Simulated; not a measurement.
For spinel ZnGa2O4, PBE (PAW) gives:

| Property | Result |
|---|---|
| lattice constant a | 8.448 Å |
| cohesive energy | 4.45 eV/atom |

Q: What does PBE0 (plane waves, PAW) give for the same quantities?

A: 
- lattice constant a: 8.334 Å (shrinks by 1.3 %)
- cohesive energy: 4.37 eV/atom (shrinks by 0.08 eV/atom)

For comparison: lattice constant a 8.336 Å (measured, temperature not stated, no zero-point or thermal correction; as tabulated in Errandonea et al. (2009), arXiv:1005.0264).

Changes are worked out from the printed values.

Unless a cell is named, each level is at its own relaxed cell (PBE 10.77, PBE0 10.34 Å³/atom).

The program's density-functional and Hartree–Fock values are scalar-relativistic unless marked +SOC, with PAW data made under PBE.
